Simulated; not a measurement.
# C4H8: a spread of methods and bases, part 2 of 2

Gaussian basis; the settings change from run to run. The steps go on from the part before.

## (6) BHLYP/6-31G*

This run has a grid of angular degree 23, D4 dispersion.

Contents of in.yaml:

```yaml
crystal:
  periodic: [false, false, false]
  atoms:
    - {symbol: C, position_ang: [-0.930132, 1.036208, -0.440432]}
    - {symbol: C, position_ang: [-0.402878, -0.134533, 0.337722]}
    - {symbol: C, position_ang: [1.045665, -0.195650, 0.710566]}
    - {symbol: C, position_ang: [0.495453, -1.131859, -0.325119]}
    - {symbol: H, position_ang: [-1.829369, 0.769646, -1.002827]}
    - {symbol: H, position_ang: [-1.181004, 1.872864, 0.217621]}
    - {symbol: H, position_ang: [-0.184079, 1.390692, -1.157213]}
    - {symbol: H, position_ang: [-1.092113, -0.541311, 1.071525]}
    - {symbol: H, position_ang: [1.317360, -0.603468, 1.676280]}
    - {symbol: H, position_ang: [1.683127, 0.612877, 0.371618]}
    - {symbol: H, position_ang: [0.763138, -0.952530, -1.360079]}
    - {symbol: H, position_ang: [0.391931, -2.178136, -0.065661]}
basis:
  gaussian: {orbitals: "6-31G*", final_grid: {core_spheres: 8, valence_spheres: 7, degree: 23}}
hamiltonian: {xc: {name: BHLYP}, dispersion: d4}
output: {forces: true}
```

Command:

```
$ dft run in.yaml --threads 2 --pin off --events-out ev --progress --plain --max-ram 4352MiB
```

Standard output (excerpt; [...] marks lines left out):

```text
Functional definition: BHLYP
  name "BHLYP"
  cite "Becke, J. Chem. Phys. 98, 1372 (1993) doi:10.1063/1.464304"
  cite "Becke, Phys. Rev. A 38, 3098 (1988) doi:10.1103/PhysRevA.38.3098"
  cite "Lee, Yang & Parr, Phys. Rev. B 37, 785 (1988) doi:10.1103/PhysRevB.37.785"
[...]
834 factors; integrals over basis functions are off by at most 5.7e-4 eV
[...]
mean field -4274.99698053 eV, -157.1032413375 hartree, gradient 2.8e-5 eV, S^2 0.000000; 0 other end points of the search recorded, 0 dependent functions left out
[...]
reference -4274.99706731 eV, -157.1032445267 hartree; 16, 16 occupied and 60, 60 virtual orbitals, 834 factors
Total energy: -4275.19734612 eV, -157.1106046369 hartree
Atom 0 at    -0.930132     1.036208    -0.440432 Å, force    -0.104717     0.204661    -0.129748 eV/Å
Atom 1 at    -0.402878    -0.134533     0.337722 Å, force    -0.065761    -0.163102     0.182403 eV/Å
Atom 2 at     1.045665    -0.195650     0.710566 Å, force     0.115719     0.049149     0.055779 eV/Å
Atom 3 at     0.495453    -1.131859    -0.325119 Å, force     0.033915    -0.090290    -0.098002 eV/Å
Atom 4 at    -1.829369     0.769646    -1.002827 Å, force     0.148945     0.048272     0.091180 eV/Å
Atom 5 at    -1.181004     1.872864     0.217621 Å, force     0.040696    -0.135961    -0.112517 eV/Å
Atom 6 at    -0.184079     1.390692    -1.157213 Å, force    -0.134734    -0.044765     0.112071 eV/Å
Atom 7 at    -1.092113    -0.541311     1.071525 Å, force     0.099183     0.087134    -0.131195 eV/Å
Atom 8 at     1.317360    -0.603468     1.676280 Å, force    -0.030814     0.085685    -0.154053 eV/Å
Atom 9 at     1.683127     0.612877     0.371618 Å, force    -0.081383    -0.140718     0.083389 eV/Å
Atom 10 at     0.763138    -0.952530    -1.360079 Å, force    -0.037117    -0.065649     0.166353 eV/Å
Atom 11 at     0.391931    -2.178136    -0.065661 Å, force     0.016067     0.165584    -0.065661 eV/Å
Dipole moment:    -0.020823     0.003709     0.007705 e Å
```

Run time: 1.1 s. Hardware: 2 threads of Arm Neoverse V1, shared host; peak memory 0.41 GiB.

Largest force 0.264 eV/Å, dipole 0.11 D.

## (7) B3LYP5/STO-3G

Set apart from the defaults: unrestricted orbitals, atoms shaken by 0.08 Å.

Contents of in.yaml:

```yaml
crystal:
  periodic: [false, false, false]
  atoms:
    - {symbol: C, position_ang: [-0.875602, 1.023097, -0.258998]}
    - {symbol: C, position_ang: [-0.593895, -0.092433, 0.306978]}
    - {symbol: C, position_ang: [1.008214, -0.258714, 0.728792]}
    - {symbol: C, position_ang: [0.484393, -1.290260, -0.297220]}
    - {symbol: H, position_ang: [-1.854463, 0.919724, -0.973452]}
    - {symbol: H, position_ang: [-1.256452, 1.866724, 0.222118]}
    - {symbol: H, position_ang: [-0.095208, 1.431891, -1.120144]}
    - {symbol: H, position_ang: [-1.272228, -0.548043, 1.025421]}
    - {symbol: H, position_ang: [1.258924, -0.629841, 1.701204]}
    - {symbol: H, position_ang: [1.701984, 0.688631, 0.311826]}
    - {symbol: H, position_ang: [0.830278, -1.042762, -1.413188]}
    - {symbol: H, position_ang: [0.429081, -2.175152, -0.052848]}
basis:
  gaussian: {orbitals: STO-3G}
magnetization: {spin_polarized: true, initial_magnetization: 0}
hamiltonian: {xc: {name: B3LYP5}}
```

Launched as before.

Standard output (excerpt; [...] marks lines left out):

```text
Functional definition: B3LYP5
  name "B3LYP5"
  cite "Stephens, Devlin, Chabalowski & Frisch, J. Phys. Chem. 98, 11623 (1994) doi:10.1021/j100096a001"
  cite "Becke, Phys. Rev. A 38, 3098 (1988) doi:10.1103/PhysRevA.38.3098"
  cite "Lee, Yang & Parr, Phys. Rev. B 37, 785 (1988) doi:10.1103/PhysRevB.37.785"
  cite "Vosko, Wilk & Nusair, Can. J. Phys. 58, 1200 (1980) doi:10.1139/p80-159"
[...]
388 factors; integrals over basis functions are off by at most 4.6e-5 eV
[...]
mean field -4218.87640398 eV, -155.0408481891 hartree, gradient 8.9e-5 eV, S^2 0.000000; 0 other end points of the search recorded, 0 dependent functions left out
reference -4218.87658991 eV, -155.0408550219 hartree; 16, 16 occupied and 12, 12 virtual orbitals, 388 factors
Total energy: -4218.87658991 eV, -155.0408550219 hartree
```

Wall time 0.95 s (2 threads of Arm Neoverse V1, shared host); peak memory 0.41 GiB.

⟨S²⟩ 0.000.

## (8) SPW92/aug-cc-pVTZ

Set apart from the defaults: atoms shaken by 0.15 Å, density fitting with def2-universal-jkfit, finite nuclei.

Contents of in.yaml:

```yaml
crystal:
  periodic: [false, false, false]
  atoms:
    - {symbol: C, position_ang: [-0.740478, 1.132243, -0.577261]}
    - {symbol: C, position_ang: [-0.363474, -0.265682, 0.223905]}
    - {symbol: C, position_ang: [1.121546, -0.260068, 0.934001]}
    - {symbol: C, position_ang: [0.428445, -1.042216, -0.426161]}
    - {symbol: H, position_ang: [-1.785814, 0.616326, -0.995083]}
    - {symbol: H, position_ang: [-1.241428, 2.053449, 0.097804]}
    - {symbol: H, position_ang: [-0.080716, 1.433440, -1.180504]}
    - {symbol: H, position_ang: [-1.170263, -0.523788, 1.186241]}
    - {symbol: H, position_ang: [1.298657, -0.366756, 1.638704]}
    - {symbol: H, position_ang: [1.516709, 0.633342, 0.231356]}
    - {symbol: H, position_ang: [0.914874, -0.673235, -1.585485]}
    - {symbol: H, position_ang: [0.571843, -2.362769, -0.224700]}
basis:
  gaussian: {orbitals: aug-cc-pVTZ, fitting: {mean_field: def2-universal-jkfit}, nuclear_model: gaussian}
hamiltonian: {xc: {name: SPW92}}
output: {forces: true}
```

The command is unchanged.

Standard output (excerpt; [...] marks lines left out):

```text
Functional definition: SPW92
  name "SPW92"
  cite "Dirac, Proc. Camb. Phil. Soc. 26, 376 (1930) doi:10.1017/S0305004100016108"
  cite "Slater, Phys. Rev. 81, 385 (1951) doi:10.1103/PhysRev.81.385"
  cite "Perdew & Wang, Phys. Rev. B 45, 13244 (1992) doi:10.1103/PhysRevB.45.13244"
[...]
444 factors; integrals over basis functions are off by at most 1.1e0 eV
[...]
mean field -4228.42542068 eV, -155.3917680805 hartree, gradient 7.3e-5 eV, S^2 0.000000; 0 other end points of the search recorded, 0 dependent functions left out
[...]
reference -4228.42549491 eV, -155.3917708081 hartree; 16, 16 occupied and 352, 352 virtual orbitals, 444 factors
Total energy: -4228.42549491 eV, -155.3917708081 hartree
Atom 0 at    -0.740478     1.132243    -0.577261 Å, force   -10.075771    -4.374548     7.737826 eV/Å
Atom 1 at    -0.363474    -0.265682     0.223905 Å, force    -5.332890     7.811869     7.597452 eV/Å
Atom 2 at     1.121546    -0.260068     0.934001 Å, force   -10.822028     8.691877   -43.230612 eV/Å
Atom 3 at     0.428445    -1.042216    -0.426161 Å, force     8.254406    -8.363797    -3.570334 eV/Å
Atom 4 at    -1.785814     0.616326    -0.995083 Å, force     2.451341     1.752788    -0.162398 eV/Å
Atom 5 at    -1.241428     2.053449     0.097804 Å, force     1.685886    -2.362116    -1.339177 eV/Å
Atom 6 at    -0.080716     1.433440    -1.180504 Å, force     5.382933     2.193779    -5.197812 eV/Å
Atom 7 at    -1.170263    -0.523788     1.186241 Å, force     1.797453     0.276732    -3.216871 eV/Å
Atom 8 at     1.298657    -0.366756     1.638704 Å, force     8.804827    -6.654001    36.143611 eV/Å
Atom 9 at     1.516709     0.633342     0.231356 Å, force     0.116017    -1.653326     2.741907 eV/Å
Atom 10 at     0.914874    -0.673235    -1.585485 Å, force    -1.376191    -1.219947     3.443868 eV/Å
Atom 11 at     0.571843    -2.362769    -0.224700 Å, force    -0.885984     3.900691    -0.947459 eV/Å
Dipole moment:    -0.148835     0.020629    -0.045011 e Å
```

Run time: 4 s. Hardware: 2 threads of Arm Neoverse V1, shared host; peak memory 0.53 GiB.

Largest force 45.404 eV/Å, dipole 0.75 D.

## (9) PBEsol/cc-pVTZ-DK

Options: multiplicity 3, atoms shaken by 0.08 Å, the search for lower states set to off.

Contents of in.yaml:

```yaml
crystal:
  periodic: [false, false, false]
  atoms:
    - {symbol: C, position_ang: [-0.958935, 1.038695, -0.531808]}
    - {symbol: C, position_ang: [-0.455930, -0.261006, 0.312432]}
    - {symbol: C, position_ang: [1.023936, -0.145622, 0.610031]}
    - {symbol: C, position_ang: [0.497197, -1.179113, -0.200925]}
    - {symbol: H, position_ang: [-1.892063, 0.773531, -1.004867]}
    - {symbol: H, position_ang: [-1.208858, 1.892997, 0.189196]}
    - {symbol: H, position_ang: [-0.356518, 1.260275, -1.116916]}
    - {symbol: H, position_ang: [-0.927153, -0.441340, 1.079632]}
    - {symbol: H, position_ang: [1.146161, -0.650766, 1.622824]}
    - {symbol: H, position_ang: [1.734237, 0.657499, 0.321261]}
    - {symbol: H, position_ang: [0.755583, -0.840953, -1.302809]}
    - {symbol: H, position_ang: [0.344726, -2.121163, -0.064565]}
basis:
  gaussian: {orbitals: cc-pVTZ-DK}
magnetization: {spin_polarized: true, initial_magnetization: 2}
hamiltonian: {xc: {name: PBEsol}}
scf: {lower_state_search: off}
```

The command is unchanged.

Standard output (excerpt; [...] marks lines left out):

```text
Functional definition: PBEsol
  name "PBEsol"
  cite "Perdew et al., Phys. Rev. Lett. 100, 136406 (2008) doi:10.1103/PhysRevLett.100.136406"
  cite "Perdew, Burke & Ernzerhof, Phys. Rev. Lett. 77, 3865 (1996) doi:10.1103/PhysRevLett.77.3865"
  parent pbesol
[...]
1140 factors; their error is unknown
[...]
mean field -4245.33221693 eV, -156.0130813828 hartree, gradient 2.3e-6 eV, S^2 2.002611; 0 other end points of the search recorded, 0 dependent functions left out
reference -4245.33226848 eV, -156.0130832770 hartree; 17, 15 occupied and 215, 217 virtual orbitals, 1140 factors
Total energy: -4245.33226848 eV, -156.0130832770 hartree
Relativity: scalar
Checks for a lower state left out: stability, starts, cluster_reference, orbital_swaps, neighbouring_geometries, increment
```

It took 4.3 s on 2 threads of Arm Neoverse V1, shared host; peak memory 0.41 GiB.

⟨S²⟩ 2.003.

## (10) wB97/pcseg-2

Set apart from the defaults: charge -1, multiplicity 2, restricted open-shell orbitals, atoms shaken by 0.08 Å.

Contents of in.yaml:

```yaml
crystal:
  periodic: [false, false, false]
  atoms:
    - {symbol: C, position_ang: [-0.902875, 1.020457, -0.386131]}
    - {symbol: C, position_ang: [-0.361334, -0.156721, 0.314746]}
    - {symbol: C, position_ang: [1.030529, -0.190208, 0.714261]}
    - {symbol: C, position_ang: [0.542045, -1.064948, -0.314909]}
    - {symbol: H, position_ang: [-1.902027, 0.672130, -0.994340]}
    - {symbol: H, position_ang: [-1.133931, 1.929159, 0.365279]}
    - {symbol: H, position_ang: [-0.099504, 1.291722, -1.263552]}
    - {symbol: H, position_ang: [-1.075444, -0.645270, 1.125795]}
    - {symbol: H, position_ang: [1.419708, -0.546984, 1.718728]}
    - {symbol: H, position_ang: [1.737666, 0.550655, 0.363820]}
    - {symbol: H, position_ang: [0.773638, -0.940828, -1.452885]}
    - {symbol: H, position_ang: [0.388982, -2.180025, -0.121679]}
basis:
  gaussian: {orbitals: pcseg-2}
total_charge: -1
magnetization: {spin_polarized: false, initial_magnetization: 1}
hamiltonian: {xc: {name: wB97}}
output: {forces: true}
```

The command is unchanged.

Standard output (excerpt; [...] marks lines left out):

```text
Functional definition: wB97
  name "wB97"
  cite "Chai & Head-Gordon, J. Chem. Phys. 128, 084106 (2008) doi:10.1063/1.2834918"
  cite "Becke, J. Chem. Phys. 107, 8554 (1997) doi:10.1063/1.475007"
[...]
  # The coefficients of nought are those of the uniform gas.
[...]
      + integral(e_c_pw_opposite_spin*poly(b97_u_opposite, 1, cos1, cos2, cos3, cos4))
1056 factors; their error is unknown
396 factors; integrals over basis functions are off by at most 2.2e-5 eV
[...]
mean field -4274.97656309 eV, -157.1024910104 hartree, gradient 2.4e-5 eV, S^2 0.750000; 6 other end points of the search recorded, 0 dependent functions left out
[...]
reference -4274.97656148 eV, -157.1024909511 hartree; 17, 16 occupied and 215, 216 virtual orbitals, 1056 factors
Total energy: -4274.97656148 eV, -157.1024909511 hartree
[...]
Atom 2 at     1.030529    -0.190208     0.714261 Å, force     3.088728     0.899390     1.792642 eV/Å
Atom 3 at     0.542045    -1.064948    -0.314909 Å, force     0.106495    -3.829551    -4.051889 eV/Å
Atom 4 at    -1.902027     0.672130    -0.994340 Å, force     1.990650     1.100286     1.518774 eV/Å
Atom 5 at    -1.133931     1.929159     0.365279 Å, force     0.441512    -1.864918    -1.864245 eV/Å
Atom 6 at    -0.099504     1.291722    -1.263552 Å, force    -1.983450    -0.059487     2.192075 eV/Å
Atom 7 at    -1.075444    -0.645270     1.125795 Å, force     0.877119     0.698883    -1.253035 eV/Å
Atom 8 at     1.419708    -0.546984     1.718728 Å, force    -0.991475    -0.189522    -0.802737 eV/Å
Atom 9 at     1.737666     0.550655     0.363820 Å, force    -0.187669     0.566222    -0.081694 eV/Å
Atom 10 at     0.773638    -0.940828    -1.452885 Å, force    -0.099231     0.100041     2.169922 eV/Å
Atom 11 at     0.388982    -2.180025    -0.121679 Å, force     0.141893     1.118092     0.179162 eV/Å
Dipole moment:     0.590290     0.798208    -0.981208 e Å
```

Wall time 50 s (2 threads of Arm Neoverse V1, shared host); peak memory 0.79 GiB.

Largest force 5.576 eV/Å.

## (11) The runs in one table

```csv
level,charge,multiplicity,geometry,functions,energy (eV),time
revPBE0/pcseg-2,0,1,relaxed,232,-4277.775,5 s
LC-wPBE/aug-cc-pVDZ,-1,2,shaken,164,-4265.802,47 s
wB97X/aug-cc-pVDZ,0,1,shaken,164,-4275.912,41 s
SVWN5/6-31G*,0,1,relaxed,76,-4237.066,0.9 s
BHLYP/6-31G*,0,1,relaxed,76,-4275.197,1.1 s
B3LYP5/STO-3G,0,1,shaken,28,-4218.877,0.95 s
SPW92/aug-cc-pVTZ,0,1,shaken,368,-4228.425,4 s
PBEsol/cc-pVTZ-DK,0,3,shaken,232,-4245.332,4.3 s
wB97/pcseg-2,-1,2,shaken,232,-4274.977,50 s
```

## (12) Results

What follows sums up all 2 parts.

```
                                         quantity                value
                                             runs                    9
                                         quickest  SVWN5/6-31G*, 0.9 s
                                          slowest   wB97/pcseg-2, 50 s
spread of total energies, same state and geometry              40.7 eV
                  dipole, same state and geometry       0.11 to 0.14 D
```

**Reading.** wB97/pcseg-2 took 55 times as long as SVWN5/6-31G*. The jobs differ in tasks and options as well as level. Total energies at one charge and spin differ by 41 eV between levels, so only differences within one level mean anything. At the PBE0-D4/def2-TZVP geometry and in the same state, runs without warnings or point charges leave forces up to 0.59 eV/Å (SVWN5/6-31G*), against 45.4 eV/Å where the atoms were moved.
